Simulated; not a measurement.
# AlO2 (doublet): one geometry, many settings, part 2 of 2

Gaussian basis; the settings change from run to run. The steps go on from the part before.

## 8. CCSD(T) on UHF/cc-pVDZ

in.yaml

```yaml
crystal:
  periodic: [false, false, false]
  atoms:
    - {symbol: Al, position_ang: [0.000000, -0.540753, 0.000000]}
    - {symbol: O, position_ang: [0.000000, 0.455965, -1.445843]}
    - {symbol: O, position_ang: [0.000000, 0.455965, 1.445843]}
basis:
  gaussian: {orbitals: cc-pVDZ}
magnetization: {spin_polarized: true, initial_magnetization: 1}
correlation: {method: ccsd_t, electrons: all}
```

Run with:

```bash
> dft run in.yaml --threads 1 --pin off --events-out ev --progress --plain --max-ram 2393MiB
```

Log:

```text
Functional definition: HF
  name "HF"
  cite "Fock, Z. Phys. 61, 126 (1930) doi:10.1007/BF01340294"
  parent pbe
  exchange = exact_x
  correlation = 0
436 factors; integrals over basis functions are off by at most 3.2e-4 eV
mean field evaluation 1: about -10647.9756 eV, gradient 3.1e1 eV
mean field evaluation 2: about -10648.0095 eV, gradient 3.1e1 eV
mean field evaluation 4: about -10653.5223 eV, gradient 4.2e0 eV
mean field evaluation 8: about -10652.6872 eV, gradient 6.3e0 eV
mean field evaluation 16: about -10656.2437 eV, gradient 5.5e-3 eV
mean field evaluation 32: about -10656.0324 eV, gradient 6.1e-1 eV
mean field evaluation 64: about -10653.0986 eV, gradient 6.0e-2 eV
mean field evaluation 96: about -10654.1807 eV, gradient 7.4e0 eV
mean field evaluation 128: about -10654.8309 eV, gradient 1.3e1 eV
mean field evaluation 160: about -10655.1534 eV, gradient 7.5e0 eV
mean field evaluation 192: about -10647.7465 eV, gradient 1.9e1 eV
mean field evaluation 224: about -10648.8189 eV, gradient 1.0e0 eV
mean field evaluation 256: about -10655.5349 eV, gradient 6.7e-4 eV
mean field evaluation 288: about -10648.5120 eV, gradient 1.9e1 eV
mean field evaluation 320: about -10655.9469 eV, gradient 2.8e0 eV
mean field evaluation 352: about -10651.6180 eV, gradient 5.5e-4 eV
mean field evaluation 384: about -10650.1722 eV, gradient 1.8e-1 eV
mean field evaluation 416: about -10650.7684 eV, gradient 1.2e1 eV
mean field evaluation 448: about -10653.9566 eV, gradient 6.8e-3 eV
mean field evaluation 480: about -10649.5565 eV, gradient 4.7e0 eV
mean field evaluation 512: about -10648.6150 eV, gradient 1.7e-1 eV
mean field evaluation 544: about -10650.4618 eV, gradient 4.7e-1 eV
mean field evaluation 576: about -10649.6656 eV, gradient 1.1e1 eV
mean field evaluation 608: about -10648.3757 eV, gradient 1.3e-1 eV
mean field evaluation 640: about -10654.0055 eV, gradient 6.1e-1 eV
mean field evaluation 672: about -10650.8700 eV, gradient 2.2e0 eV
mean field evaluation 704: about -10655.6769 eV, gradient 1.7e0 eV
mean field evaluation 736: about -10648.4065 eV, gradient 5.6e0 eV
mean field evaluation 768: about -10651.3928 eV, gradient 8.6e-3 eV
mean field evaluation 800: about -10653.1451 eV, gradient 5.5e-4 eV
mean field evaluation 832: about -10651.6180 eV, gradient 2.3e-2 eV
mean field evaluation 864: about -10652.0519 eV, gradient 2.7e-1 eV
mean field evaluation 896: about -10648.3075 eV, gradient 1.2e0 eV
mean field evaluation 928: about -10656.2437 eV, gradient 2.0e-4 eV
mean field evaluation 960: about -10652.4626 eV, gradient 9.8e0 eV
mean field evaluation 992: about -10651.7807 eV, gradient 1.1e-3 eV
mean field evaluation 1024: about -10653.1451 eV, gradient 6.1e-4 eV
mean field -10656.24369721 eV, -391.6097328112 hartree, gradient 1.7e-6 eV, S^2 1.684537; 22 other end points of the search recorded, 0 dependent functions left out
determinant -10656.24369721 eV, -391.6097328112 hartree, with singles and doubles -10666.07742702 eV, -391.9711157159 hartree
determinant -10656.16873672 eV, -391.6069780640 hartree, with singles and doubles -10665.82725736 eV, -391.9619221504 hartree
determinant -10655.64025780 eV, -391.5875568219 hartree, with singles and doubles -10665.14639283 eV, -391.9369008407 hartree
determinant -10655.53489832 eV, -391.5836849324 hartree, with singles and doubles -10665.01027843 eV, -391.9318987288 hartree
determinant -10654.09433314 eV, -391.5307451384 hartree, with singles and doubles -10665.92143092 eV, -391.9653829651 hartree
determinant -10653.99066750 eV, -391.5269354963 hartree, with singles and doubles -10664.88356631 eV, -391.9272421442 hartree
determinant -10653.95655987 eV, -391.5256820640 hartree, with singles and doubles -10665.58525017 eV, -391.9530285503 hartree
determinant -10653.14508616 eV, -391.4958609553 hartree, with singles and doubles -10664.64203025 eV, -391.9183658579 hartree
determinant -10653.09877025 eV, -391.4941588769 hartree, with singles and doubles -10665.49909888 eV, -391.9498625488 hartree
determinant -10656.24369721 eV, -391.6097328112 hartree, with singles and doubles -10666.19699606 eV, -391.9755097972 hartree
determinant -10656.16873672 eV, -391.6069780640 hartree, with singles and doubles -10665.96052964 eV, -391.9668198164 hartree
determinant -10654.09433314 eV, -391.5307451384 hartree, with singles and doubles -10666.01794225 eV, -391.9689296912 hartree
determinant -10653.95655987 eV, -391.5256820640 hartree, with singles and doubles -10665.65870008 eV, -391.9557277848 hartree
reference -10656.24369721 eV, -391.6097328112 hartree; 15, 14 occupied and 31, 32 virtual orbitals, 436 factors
second order -8.96912090 eV of doubles, -0.00000000 eV of singles
cycle   1  -9.95329887 eV  change   -2.2e-8 eV  update   3.6e-6
perturbative correction -0.33293177 eV, -0.0122350168 hartree
Total energy: -10666.52992785 eV, -391.9877448148 hartree
```

Wall time 53 s (1 thread of Arm Neoverse V1, shared host).

From the report: ⟨S²⟩ of the determinant 1.685 (pure doublet: 0.75); correlation -10.2862 eV; T1 0.057; largest double amplitude 0.09. The determinant of CCSD(T) (⟨S²⟩ 1.68) is far from a pure spin state, so its energy mixes those of several spin states; high orders of coupled cluster remove much of that, low ones don't.

## 9. CCSD on UHF/cc-pVDZ

in.yaml: that of step 8 with these lines changed.

```diff
@@ -7,4 +7,4 @@
 basis:
-  gaussian: {orbitals: cc-pVDZ}
+  gaussian: {orbitals: cc-pVDZ, fitting: {mean_field: def2-universal-jkfit}}
 magnetization: {spin_polarized: true, initial_magnetization: 1}
-correlation: {method: ccsd_t, electrons: all}
+correlation: {method: ccsd, electrons: outside_noble_gas, diis_vectors: 1}
```

The command is unchanged.

Log:

```text
Functional definition: HF
  name "HF"
  cite "Fock, Z. Phys. 61, 126 (1930) doi:10.1007/BF01340294"
  parent pbe
  exchange = exact_x
  correlation = 0
282 factors; integrals over basis functions are off by at most 9.0e-2 eV
mean field evaluation 1: about -10648.0519 eV, gradient 3.1e1 eV
mean field evaluation 2: about -10649.6427 eV, gradient 3.1e1 eV
mean field evaluation 4: about -10654.2231 eV, gradient 4.5e0 eV
mean field evaluation 8: about -10652.8650 eV, gradient 3.8e0 eV
mean field evaluation 16: about -10651.1089 eV, gradient 2.3e1 eV
mean field evaluation 32: about -10656.1673 eV, gradient 1.2e-6 eV
mean field evaluation 64: about -10655.1497 eV, gradient 7.5e0 eV
mean field evaluation 96: about -10656.2314 eV, gradient 1.3e0 eV
mean field evaluation 128: about -10653.2303 eV, gradient 3.8e0 eV
mean field evaluation 160: about -10655.5316 eV, gradient 3.1e-1 eV
mean field evaluation 192: about -10656.1013 eV, gradient 1.2e0 eV
mean field evaluation 224: about -10653.1435 eV, gradient 9.4e-3 eV
mean field evaluation 256: about -10652.0626 eV, gradient 2.4e-2 eV
mean field evaluation 288: about -10651.0895 eV, gradient 9.9e-1 eV
mean field evaluation 320: about -10650.3452 eV, gradient 1.0e-1 eV
mean field evaluation 352: about -10651.0185 eV, gradient 8.7e-4 eV
mean field evaluation 384: about -10650.5102 eV, gradient 1.0e-2 eV
mean field evaluation 416: about -10648.3742 eV, gradient 1.1e-1 eV
mean field evaluation 448: about -10651.1780 eV, gradient 1.4e0 eV
mean field evaluation 480: about -10655.5334 eV, gradient 1.8e-2 eV
mean field evaluation 512: about -10651.3910 eV, gradient 4.4e-3 eV
mean field evaluation 544: about -10653.9549 eV, gradient 1.5e-2 eV
mean field evaluation 576: about -10650.6659 eV, gradient 1.2e-3 eV
mean field evaluation 608: about -10656.0765 eV, gradient 1.3e0 eV
mean field evaluation 640: about -10652.4707 eV, gradient 9.7e0 eV
mean field evaluation 672: about -10655.6388 eV, gradient 5.3e-4 eV
mean field -10656.24223223 eV, -391.6096789742 hartree, gradient 1.9e-6 eV, S^2 1.684553; 22 other end points of the search recorded, 0 dependent functions left out
determinant -10656.24223223 eV, -391.6096789742 hartree, with singles and doubles -10665.83939697 eV, -391.9623682732 hartree
determinant -10656.16729059 eV, -391.6069249194 hartree, with singles and doubles -10665.58833964 eV, -391.9531420864 hartree
determinant -10655.63875285 eV, -391.5875015159 hartree, with singles and doubles -10664.90571212 eV, -391.9280559876 hartree
determinant -10655.53338408 eV, -391.5836292851 hartree, with singles and doubles -10664.76961836 eV, -391.9230546344 hartree
determinant -10654.09262792 eV, -391.5306824729 hartree, with singles and doubles -10665.68380475 eV, -391.9566503645 hartree
determinant -10653.98885255 eV, -391.5268687980 hartree, with singles and doubles -10664.63984701 eV, -391.9182856250 hartree
determinant -10653.95492401 eV, -391.5256219473 hartree, with singles and doubles -10665.34853265 eV, -391.9443293422 hartree
determinant -10653.14352416 eV, -391.4958035527 hartree, with singles and doubles -10664.40557444 eV, -391.9096762670 hartree
determinant -10653.09677016 eV, -391.4940853749 hartree, with singles and doubles -10665.26507670 eV, -391.9412623923 hartree
determinant -10656.24223223 eV, -391.6096789742 hartree, with singles and doubles -10665.95893947 eV, -391.9667613790 hartree
determinant -10656.16729059 eV, -391.6069249194 hartree, with singles and doubles -10665.72166019 eV, -391.9580415261 hartree
determinant -10654.09262792 eV, -391.5306824729 hartree, with singles and doubles -10665.78026106 eV, -391.9601950683 hartree
determinant -10653.95492401 eV, -391.5256219473 hartree, with singles and doubles -10665.42141123 eV, -391.9470075804 hartree
7 core orbitals not correlated: weight in the atoms' cores, before any rotation towards them, 1.000 or more for the frozen orbitals, at most 0.000 for the correlated occupied ones
reference -10656.24223223 eV, -391.6096789742 hartree; 8, 7 occupied and 31, 32 virtual orbitals, 282 factors
second order -8.71803034 eV of doubles, -0.00000000 eV of singles
cycle   1  -9.71670717 eV  change    6.4e-8 eV  update   3.7e-6
Total energy: -10665.95893941 eV, -391.9667613766 hartree
```

It took 13 s on 1 thread of Arm Neoverse V1, shared host.

From the report: ⟨S²⟩ of the determinant 1.685 (pure doublet: 0.75); correlation -9.7167 eV; T1 0.079; largest double amplitude 0.09. 

## 10. All runs side by side

 † marks a result that the program doubts.

```
                 level         correlated  functions  energy (eV)   time
    CASCI(3,4)/6-31G †                            31  -10652.9481  1.1 s
   NEVPT2(7,5)/cc-pVDZ            valence         46  -10665.1143  4.7 s
            CISD/6-31G  outside noble gas         31  -10659.0402  3.4 s
   NEVPT2(5,5)/cc-pVDZ            valence         46  -10665.2420   14 s
 BCCD on UHF/cc-pVDZ †  outside noble gas         46  -10665.8335   21 s
     HF (UHF)/def2-SVP                            46  -10650.5650  1.9 s
CCSD(T) on UHF/cc-pVDZ                all         46  -10666.5299   53 s
   CCSD on UHF/cc-pVDZ  outside noble gas         46  -10665.9589   13 s
```

## 11. Outcome

What follows sums up all 2 parts.

| quantity | value |
| --- | --- |
| runs | 8 |
| quickest | CASCI(3,4)/6-31G †, 1.1 s |
| slowest | CCSD(T) on UHF/cc-pVDZ, 53 s |

Total energies in different bases, with other cores or another treatment of relativity can't be set against each other. CCSD(T) on UHF/cc-pVDZ took 46 times as long as CASCI(3,4)/6-31G †; the jobs differ in more than the method.
